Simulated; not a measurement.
# BH₄+ (triplet): inputs that go wrong at distance B1–H5 = 3.341 Å

4 inputs are run for BH₄+ (triplet) as typed; the log has to tell whether the result can be used and what must change.

The runs use an electronic-structure code, Gaussian basis; the settings change from run to run.

17 further runs of the same task are left out: 12 that didn't finish, 5 set aside as unsound or not needed.

## (1) The system

The geometry derives from a PBE0/def2-TZVP stationary point (not a proven minimum). One bond is set to the value named and the two fragments are kept rigid.

5 atoms, charge 1, spin multiplicity 3.

Atoms are counted from 1 here; the program's logs count them from 0.

Bond lengths: B1–H2 1.256 Å, B1–H3 1.256 Å, B1–H4 1.256 Å. Angles: H2–B1–H3 65.3°, H2–B1–H4 135.2°, H3–B1–H4 135.2°.

## (2) Try 1

Input file in.yaml:

```yaml
crystal:
  periodic: [false, false, false]
  atoms:
    - {symbol: B, position_ang: [-0.054697, 0.054876, 0.118505]}
    - {symbol: H, position_ang: [0.417777, 0.541171, 1.175809]}
    - {symbol: H, position_ang: [-0.540488, -0.416008, 1.176750]}
    - {symbol: H, position_ang: [-0.526610, 0.526278, -0.945772]}
    - {symbol: H, position_ang: [1.235997, -1.240032, -2.677850]}
basis:
  gaussian: {orbitals: cc-pVDZ, fitting: {mean_field: def2-universal-jkfit}}
total_charge: 1
magnetization: {spin_polarized: false, initial_magnetization: 2}
correlation: {method: sc_nevpt2, electrons: valence, active_space: {window: {electrons: 2, orbitals: 7}}}
accuracy: high
scf: {lower_state_search: light}
output: {forces: true}
```

On the command line:

```bash
$ dft run in.yaml --threads 1 --pin off --events-out ev --progress --plain --max-ram 2393MiB
```

Standard output:

```text
Functional definition: HF
  name "HF"
  cite "Fock, Z. Phys. 61, 126 (1930) doi:10.1007/BF01340294"
  parent pbe
  exchange = exact_x
  correlation = 0
147 factors; integrals over basis functions are off by at most 6.8e-1 eV
mean field evaluation 1: about -715.0303 eV, gradient 1.3e1 eV
mean field evaluation 2: about -719.3347 eV, gradient 1.1e1 eV
mean field evaluation 4: about -719.9941 eV, gradient 4.6e-1 eV
mean field evaluation 8: about -719.9577 eV, gradient 2.4e0 eV
mean field evaluation 16: about -719.9905 eV, gradient 4.8e-1 eV
mean field -719.99638075 eV, -26.4593789614 hartree, gradient 6.6e-8 eV, S^2 2.000000; 3 other end points of the search recorded, 0 dependent functions left out
reference -719.99638075 eV, -26.4593789614 hartree; 5, 3 occupied and 29, 31 virtual orbitals, 147 factors
state -719.99783285 eV, -26.4594323251 hartree
state -719.99783285 eV, -26.4594323251 hartree; corrected -722.00999583 eV, -26.5333779508 hartree
WARN: 5 active orbitals are nearly empty or full. The corrections depend on them more than the energy does, and are more stable in an active space without them
the calculation of the forces begins
Error: an active orbital is full or empty, and SC-NEVPT2 has no forces then: leave it out of the active space
```

It took 2.7 s on 1 thread of Arm Neoverse V1, shared host.

What is wrong: The run stopped with an error. It says: «an active orbital is full or empty, and SC-NEVPT2 has no forces then: leave it out of the active space». Cure: drop the forces, or choose an active space whose orbitals are all partly filled.

## (3) Try 2

Input file in.yaml:

```yaml
crystal:
  periodic: [false, false, false]
  atoms:
    - {symbol: B, position_ang: [-0.054697, 0.054876, 0.118505]}
    - {symbol: H, position_ang: [0.417777, 0.541171, 1.175809]}
    - {symbol: H, position_ang: [-0.540488, -0.416008, 1.176750]}
    - {symbol: H, position_ang: [-0.526610, 0.526278, -0.945772]}
    - {symbol: H, position_ang: [1.235997, -1.240032, -2.677850]}
basis:
  gaussian: {orbitals: cc-pVDZ}
total_charge: 1
magnetization: {spin_polarized: false, initial_magnetization: 2}
correlation: {method: sc_nevpt2, electrons: outside_noble_gas, active_space: {window: {electrons: 4, orbitals: 4}, states: [{multiplicity: 3, weights: [1, 1]}], root: 5}}
```

Same command.

Standard output:

```text
Error: the active space averages no state 5, counted from zero
```

Run time: 0.03 s. Hardware: 1 thread of Arm Neoverse V1, shared host.

Diagnosis: The run was refused. The root asked for lies beyond the states averaged. Cure: average more states or name a lower root.

## (4) Try 3

Input file in.yaml:

```yaml
crystal:
  periodic: [false, false, false]
  atoms:
    - {symbol: B, position_ang: [-0.054697, 0.054876, 0.118505]}
    - {symbol: H, position_ang: [0.417777, 0.541171, 1.175809]}
    - {symbol: H, position_ang: [-0.540488, -0.416008, 1.176750]}
    - {symbol: H, position_ang: [-0.526610, 0.526278, -0.945772]}
    - {symbol: H, position_ang: [1.235997, -1.240032, -2.677850]}
basis:
  gaussian: {orbitals: 6-31G}
total_charge: 1
correlation: {method: sc_nevpt2, electrons: valence, active_space: {window: {electrons: 4, orbitals: 4}}}
magnetization: {spin_polarized: true, initial_magnetization: 2}
```

The command is unchanged.

Standard output:

```text
Error: invalid value for `correlation.active_space`: it starts from restricted Hartree–Fock orbitals; set hamiltonian.xc: hf without magnetization.spin_polarized
```

It took 0.03 s on 1 thread of Arm Neoverse V1, shared host.

**Diagnosis.** The run was refused. An active space is asked on unrestricted orbitals. Fix: drop spin_polarized: true.

[end of part 1 of 2]
